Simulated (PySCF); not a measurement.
PySCF input file for O3, SMILES O=[O+][O-] (connectivity only; charge and spin as stated), charge -1, multiplicity 2, PBE0/def2-TZVPD. Coordinates come from a PBE0-D3(BJ)/def2-TZVPD optimisation. The isomer is the one that the SMILES or the coordinates give; other isomers of the formula were not compared.

```python
import numpy as np
from pyscf import gto, scf, dft, lo
from pyscf.data import radii
from pyscf.prop.polarizability import uks as pol

mol = gto.M(
    atom='''
    O     0.00000000    1.12247126   -0.23626684
    O     0.00000000    0.00000000    0.47253368
    O     0.00000000   -1.12247127   -0.23626684
    ''',
    basis='def2-TZVPD',
    charge=-1,
    spin=1,
    max_memory=1600,
    verbose=4,
)
mf = dft.UKS(mol, xc='pbe0').density_fit(auxbasis='def2-universal-jkfit')
mf.grids.level = 3
mf.conv_tol = 1e-10
mf.max_cycle = 100
mf.kernel()
fine, coarse = mf.grids, dft.Grids(mol).set(level=1).build(with_non0tab=True)
for _ in range(3):  # follow internal instabilities
    mf.grids = coarse
    mo, _, stable, _ = mf.stability(return_status=True, nroots=4)
    mf.grids = fine
    if stable:
        break
    mf.kernel(mf.make_rdm1(mo, mf.mo_occ))
mf.analyze()

# [left out here: the lines that compute and print the populations, bond orders and multipoles]
```

Output:

```
PySCF version 2.14.0

[INPUT] verbose = 4
[INPUT] num. atoms = 3
[INPUT] num. electrons = 25
[INPUT] charge = -1
[INPUT] spin (= nelec alpha-beta = 2S) = 1
[INPUT] symmetry False subgroup None
[INPUT] Mole.unit = angstrom
[INPUT] Symbol           X                Y                Z      unit          X                Y                Z       unit  Magmom
[INPUT]  1 O      0.000000000000   1.122471260000  -0.236266840000 AA    0.000000000000   2.121163264095  -0.446479619916 Bohr   0.0
[INPUT]  2 O      0.000000000000   0.000000000000   0.472533680000 AA    0.000000000000   0.000000000000   0.892959239833 Bohr   0.0
[INPUT]  3 O      0.000000000000  -1.122471270000  -0.236266840000 AA    0.000000000000  -2.121163282993  -0.446479619916 Bohr   0.0

nuclear repulsion = 66.1090937890128
number of shells = 42
number of NR pGTOs = 165
number of NR cGTOs = 120
basis = def2-TZVPD
ecp = {}


******** <class 'pyscf.df.df_jk.DFUKS'> ********
method = DFUKS
initial guess = minao
damping factor = 0
level_shift factor = 0
DIIS = <class 'pyscf.scf.diis.CDIIS'>
diis_start_cycle = 1
diis_space = 8
diis_damp = 0
SCF conv_tol = 1e-10
SCF conv_tol_grad = None
SCF max_cycles = 100
direct_scf = False
number electrons alpha = 13  beta = 12
XC library pyscf.dft.libxc version 7.1.2
    S. Lehtola, C. Steigemann, M. J. T. Oliveira, and M. A. L. Marques,  SoftwareX 7, 1–5 (2018)
XC functionals = pbe0
    C. Adamo and V. Barone,  J. Chem. Phys. 110, 6158 (1999)
    M. Ernzerhof and G. E. Scuseria,  J. Chem. Phys. 110, 5029 (1999)
radial grids:
    Treutler-Ahlrichs [JCP 102, 346 (1995); DOI:10.1063/1.469408] (M4) radial grids

becke partition: Becke, JCP 88, 2547 (1988); DOI:10.1063/1.454033
pruning grids: <function nwchem_prune>
grids dens level: 3
symmetrized grids: False
atomic radii adjust function: <function treutler_atomic_radii_adjust>
small_rho_cutoff = 0
Set gradient conv threshold to 1e-05
tot grids = 42248
******** <class 'pyscf.df.df.DF'> ********
auxbasis = def2-universal-jkfit
[...]
MO #116 energy= 8.50705776195079   | 8.51674777806678   occ= 0 | 0
MO #117 energy= 8.89781176597305   | 8.90507793132101   occ= 0 | 0
MO #118 energy= 43.7116745248918   | 43.7211644006558   occ= 0 | 0
MO #119 energy= 44.1894674349162   | 44.1972984709747   occ= 0 | 0
MO #120 energy= 44.6843130113791   | 44.6953301187912   occ= 0 | 0

To work with the spin densities directly, `use mulliken_meta_spin()` only printing them here.

 ** Mulliken spin pop alpha/beta on meta-lowdin orthogonal AOs **
 ** Mulliken Spin Density (per AO)  **
spin_pop of  0 O 1s       -0.00000
spin_pop of  0 O 2s        0.00440
spin_pop of  0 O 3s       -0.00027
spin_pop of  0 O 4s       -0.00016
spin_pop of  0 O 5s       -0.00010
spin_pop of  0 O 6s       -0.00004
spin_pop of  0 O 2px       0.31003
spin_pop of  0 O 2py      -0.00844
spin_pop of  0 O 2pz      -0.00059
spin_pop of  0 O 3px       0.00256
spin_pop of  0 O 3py      -0.00029
spin_pop of  0 O 3pz      -0.00041
spin_pop of  0 O 4px       0.00036
spin_pop of  0 O 4py      -0.00004
spin_pop of  0 O 4pz       0.00000
spin_pop of  0 O 5px       0.00004
spin_pop of  0 O 5py      -0.00005
spin_pop of  0 O 5pz      -0.00000
spin_pop of  0 O 3dxy     -0.00017
spin_pop of  0 O 3dyz     -0.00007
spin_pop of  0 O 3dz^2    -0.00001
spin_pop of  0 O 3dxz     -0.00006
spin_pop of  0 O 3dx2-y2    0.00006
spin_pop of  0 O 4dxy      0.00001
spin_pop of  0 O 4dyz     -0.00003
spin_pop of  0 O 4dz^2    -0.00001
spin_pop of  0 O 4dxz      0.00021
spin_pop of  0 O 4dx2-y2    0.00002
spin_pop of  0 O 5dxy     -0.00025
spin_pop of  0 O 5dyz     -0.00004
spin_pop of  0 O 5dz^2    -0.00005
spin_pop of  0 O 5dxz      0.00034
spin_pop of  0 O 5dx2-y2   -0.00001
spin_pop of  0 O 4f-3     -0.00002
spin_pop of  0 O 4f-2     -0.00001
spin_pop of  0 O 4f-1     -0.00000
spin_pop of  0 O 4f+0      0.00000
spin_pop of  0 O 4f+1     -0.00000
spin_pop of  0 O 4f+2     -0.00002
spin_pop of  0 O 4f+3     -0.00003
spin_pop of  1 O 1s       -0.00000
spin_pop of  1 O 2s        0.01077
spin_pop of  1 O 3s       -0.00023
spin_pop of  1 O 4s       -0.00017
spin_pop of  1 O 5s       -0.00009
spin_pop of  1 O 6s       -0.00003
spin_pop of  1 O 2px       0.37362
spin_pop of  1 O 2py       0.00515
spin_pop of  1 O 2pz      -0.00214
spin_pop of  1 O 3px       0.00121
spin_pop of  1 O 3py      -0.00010
spin_pop of  1 O 3pz       0.00017
spin_pop of  1 O 4px       0.00037
spin_pop of  1 O 4py      -0.00008
spin_pop of  1 O 4pz      -0.00004
spin_pop of  1 O 5px       0.00022
spin_pop of  1 O 5py      -0.00006
spin_pop of  1 O 5pz      -0.00003
spin_pop of  1 O 3dxy     -0.00146
spin_pop of  1 O 3dyz     -0.00012
spin_pop of  1 O 3dz^2    -0.00012
spin_pop of  1 O 3dxz      0.00012
spin_pop of  1 O 3dx2-y2   -0.00002
spin_pop of  1 O 4dxy     -0.00092
spin_pop of  1 O 4dyz     -0.00004
spin_pop of  1 O 4dz^2    -0.00011
spin_pop of  1 O 4dxz      0.00069
spin_pop of  1 O 4dx2-y2   -0.00003
spin_pop of  1 O 5dxy     -0.00084
spin_pop of  1 O 5dyz     -0.00005
spin_pop of  1 O 5dz^2    -0.00015
spin_pop of  1 O 5dxz      0.00098
spin_pop of  1 O 5dx2-y2   -0.00004
spin_pop of  1 O 4f-3     -0.00004
spin_pop of  1 O 4f-2     -0.00000
spin_pop of  1 O 4f-1     -0.00000
spin_pop of  1 O 4f+0      0.00002
spin_pop of  1 O 4f+1     -0.00000
spin_pop of  1 O 4f+2     -0.00005
spin_pop of  1 O 4f+3     -0.00006
spin_pop of  2 O 1s       -0.00000
spin_pop of  2 O 2s        0.00440
spin_pop of  2 O 3s       -0.00027
spin_pop of  2 O 4s       -0.00016
spin_pop of  2 O 5s       -0.00010
spin_pop of  2 O 6s       -0.00004
spin_pop of  2 O 2px       0.31003
spin_pop of  2 O 2py      -0.00844
spin_pop of  2 O 2pz      -0.00059
spin_pop of  2 O 3px       0.00256
spin_pop of  2 O 3py      -0.00029
spin_pop of  2 O 3pz      -0.00041
spin_pop of  2 O 4px       0.00036
spin_pop of  2 O 4py      -0.00004
spin_pop of  2 O 4pz       0.00000
spin_pop of  2 O 5px       0.00004
spin_pop of  2 O 5py      -0.00005
spin_pop of  2 O 5pz      -0.00000
spin_pop of  2 O 3dxy     -0.00017
spin_pop of  2 O 3dyz     -0.00007
spin_pop of  2 O 3dz^2    -0.00001
spin_pop of  2 O 3dxz     -0.00006
spin_pop of  2 O 3dx2-y2    0.00006
spin_pop of  2 O 4dxy      0.00001
spin_pop of  2 O 4dyz     -0.00003
spin_pop of  2 O 4dz^2    -0.00001
spin_pop of  2 O 4dxz      0.00021
spin_pop of  2 O 4dx2-y2    0.00002
spin_pop of  2 O 5dxy     -0.00025
spin_pop of  2 O 5dyz     -0.00004
spin_pop of  2 O 5dz^2    -0.00005
spin_pop of  2 O 5dxz      0.00034
spin_pop of  2 O 5dx2-y2   -0.00001
spin_pop of  2 O 4f-3     -0.00002
spin_pop of  2 O 4f-2     -0.00001
spin_pop of  2 O 4f-1     -0.00000
spin_pop of  2 O 4f+0      0.00000
spin_pop of  2 O 4f+1     -0.00000
spin_pop of  2 O 4f+2     -0.00002
spin_pop of  2 O 4f+3     -0.00003
 ** Mulliken Spin Density (per atom)  **
spin density of  0 O =      0.30685
spin density of  1 O =      0.38630
spin density of  2 O =      0.30685
 ** Mulliken pop alpha/beta on meta-lowdin orthogonal AOs **
 ** Mulliken pop       alpha | beta **
pop of  0 O 1s        0.99998 | 0.99998
pop of  0 O 2s        0.93268 | 0.92828
pop of  0 O 3s        0.00697 | 0.00724
pop of  0 O 4s        0.00136 | 0.00152
pop of  0 O 5s        0.00076 | 0.00086
pop of  0 O 6s        0.00027 | 0.00030
pop of  0 O 2px       0.99328 | 0.68326
pop of  0 O 2py       0.62757 | 0.63601
pop of  0 O 2pz       0.84548 | 0.84607
pop of  0 O 3px       0.00633 | 0.00378
pop of  0 O 3py       0.00410 | 0.00440
pop of  0 O 3pz       0.00356 | 0.00397
pop of  0 O 4px       0.00040 | 0.00003
pop of  0 O 4py       0.00059 | 0.00063
pop of  0 O 4pz       0.00007 | 0.00007
pop of  0 O 5px       0.00007 | 0.00003
pop of  0 O 5py       0.00028 | 0.00033
pop of  0 O 5pz       0.00016 | 0.00016
pop of  0 O 3dxy      0.00045 | 0.00062
pop of  0 O 3dyz      0.00140 | 0.00147
pop of  0 O 3dz^2     0.00037 | 0.00038
pop of  0 O 3dxz      0.00032 | 0.00038
pop of  0 O 3dx2-y2    0.00115 | 0.00110
pop of  0 O 4dxy      0.00019 | 0.00018
pop of  0 O 4dyz      0.00022 | 0.00024
pop of  0 O 4dz^2     0.00011 | 0.00012
pop of  0 O 4dxz      0.00022 | 0.00002
pop of  0 O 4dx2-y2    0.00022 | 0.00021
pop of  0 O 5dxy      0.00046 | 0.00071
pop of  0 O 5dyz      0.00029 | 0.00033
pop of  0 O 5dz^2     0.00032 | 0.00037
pop of  0 O 5dxz      0.00036 | 0.00002
pop of  0 O 5dx2-y2    0.00017 | 0.00018
pop of  0 O 4f-3      0.00005 | 0.00008
pop of  0 O 4f-2      0.00004 | 0.00005
pop of  0 O 4f-1      0.00008 | 0.00008
pop of  0 O 4f+0      0.00006 | 0.00006
pop of  0 O 4f+1      0.00000 | 0.00000
pop of  0 O 4f+2      0.00014 | 0.00015
pop of  0 O 4f+3      0.00002 | 0.00005
pop of  1 O 1s        0.99998 | 0.99998
pop of  1 O 2s        0.85271 | 0.84194
pop of  1 O 3s        0.00768 | 0.00791
pop of  1 O 4s        0.00127 | 0.00144
pop of  1 O 5s        0.00041 | 0.00050
pop of  1 O 6s        0.00014 | 0.00017
pop of  1 O 2px       0.98862 | 0.61499
pop of  1 O 2py       0.52470 | 0.51955
pop of  1 O 2pz       0.73811 | 0.74024
pop of  1 O 3px       0.00122 | 0.00001
pop of  1 O 3py       0.00658 | 0.00668
pop of  1 O 3pz       0.00094 | 0.00078
pop of  1 O 4px       0.00046 | 0.00009
pop of  1 O 4py       0.00042 | 0.00049
pop of  1 O 4pz       0.00024 | 0.00028
pop of  1 O 5px       0.00023 | 0.00001
pop of  1 O 5py       0.00023 | 0.00029
pop of  1 O 5pz       0.00024 | 0.00027
pop of  1 O 3dxy      0.00173 | 0.00318
pop of  1 O 3dyz      0.00284 | 0.00296
pop of  1 O 3dz^2     0.00188 | 0.00200
pop of  1 O 3dxz      0.00111 | 0.00099
pop of  1 O 3dx2-y2    0.00220 | 0.00222
pop of  1 O 4dxy      0.00032 | 0.00123
pop of  1 O 4dyz      0.00024 | 0.00028
pop of  1 O 4dz^2     0.00048 | 0.00059
pop of  1 O 4dxz      0.00071 | 0.00002
pop of  1 O 4dx2-y2    0.00042 | 0.00045
pop of  1 O 5dxy      0.00020 | 0.00103
pop of  1 O 5dyz      0.00022 | 0.00028
pop of  1 O 5dz^2     0.00055 | 0.00070
pop of  1 O 5dxz      0.00102 | 0.00005
pop of  1 O 5dx2-y2    0.00019 | 0.00023
pop of  1 O 4f-3      0.00011 | 0.00015
pop of  1 O 4f-2      0.00002 | 0.00002
pop of  1 O 4f-1      0.00004 | 0.00004
pop of  1 O 4f+0      0.00007 | 0.00006
pop of  1 O 4f+1      0.00000 | 0.00001
pop of  1 O 4f+2      0.00029 | 0.00034
pop of  1 O 4f+3      0.00006 | 0.00011
pop of  2 O 1s        0.99998 | 0.99998
pop of  2 O 2s        0.93268 | 0.92828
pop of  2 O 3s        0.00697 | 0.00724
pop of  2 O 4s        0.00136 | 0.00152
pop of  2 O 5s        0.00076 | 0.00086
pop of  2 O 6s        0.00027 | 0.00030
pop of  2 O 2px       0.99328 | 0.68326
pop of  2 O 2py       0.62757 | 0.63601
pop of  2 O 2pz       0.84548 | 0.84607
pop of  2 O 3px       0.00633 | 0.00378
pop of  2 O 3py       0.00410 | 0.00440
pop of  2 O 3pz       0.00356 | 0.00397
pop of  2 O 4px       0.00040 | 0.00003
pop of  2 O 4py       0.00059 | 0.00063
pop of  2 O 4pz       0.00007 | 0.00007
pop of  2 O 5px       0.00007 | 0.00003
pop of  2 O 5py       0.00028 | 0.00033
pop of  2 O 5pz       0.00016 | 0.00016
pop of  2 O 3dxy      0.00045 | 0.00062
pop of  2 O 3dyz      0.00140 | 0.00147
pop of  2 O 3dz^2     0.00037 | 0.00038
pop of  2 O 3dxz      0.00032 | 0.00038
pop of  2 O 3dx2-y2    0.00115 | 0.00110
pop of  2 O 4dxy      0.00019 | 0.00018
pop of  2 O 4dyz      0.00022 | 0.00024
pop of  2 O 4dz^2     0.00011 | 0.00012
pop of  2 O 4dxz      0.00022 | 0.00002
pop of  2 O 4dx2-y2    0.00022 | 0.00021
pop of  2 O 5dxy      0.00046 | 0.00071
pop of  2 O 5dyz      0.00029 | 0.00033
pop of  2 O 5dz^2     0.00032 | 0.00037
pop of  2 O 5dxz      0.00036 | 0.00002
pop of  2 O 5dx2-y2    0.00017 | 0.00018
pop of  2 O 4f-3      0.00005 | 0.00008
pop of  2 O 4f-2      0.00004 | 0.00005
pop of  2 O 4f-1      0.00008 | 0.00008
pop of  2 O 4f+0      0.00006 | 0.00006
pop of  2 O 4f+1      0.00000 | 0.00000
pop of  2 O 4f+2      0.00014 | 0.00015
pop of  2 O 4f+3      0.00002 | 0.00005
In total            13.00000 | 12.00000
 [note: PySCF takes these on meta-Lowdin orbitals]
 ** Mulliken atomic charges   ( Nelec_alpha | Nelec_beta ) **
charge of  0O =     -0.55428  (     4.43056      4.12372 )
charge of  1O =      0.10856  (     4.13887      3.75257 )
charge of  2O =     -0.55428  (     4.43056      4.12372 )

WARN: System has nonzero charge -1; the dipole moment is origin-dependent.
Location of origin: [0. 0. 0.]

Dipole moment(X, Y, Z, Debye): -0.00000, -0.00001,  1.09513
Mulliken charges [-0.5761  0.1522 -0.5761] spin [0.3266 0.3469 0.3266]
lowdin charges [-0.3038 -0.3924 -0.3038] spin [0.3017 0.3966 0.3017]
meta_lowdin charges [-0.5543  0.1086 -0.5543] spin [0.3068 0.3863 0.3068]
bond order O1-O2: Mayer 1.011, Wiberg (Lowdin) 2.691
bond order O1-O3: Mayer 0.220, Wiberg (Lowdin) 0.677
bond order O2-O3: Mayer 1.011, Wiberg (Lowdin) 2.691
dipole / D [-0.     -0.      1.0951] traceless quadrupole (Buckingham) / D A [[ 4.5611 -0.     -0.    ]
 [-0.     -7.2015  0.    ]
 [-0.      0.      2.6404]]
ESP charges [-0.5165  0.0329 -0.5164]
Isotropic polarizability 32.4567674368
Polarizability anisotropy 29.81394026
```

The run converged.
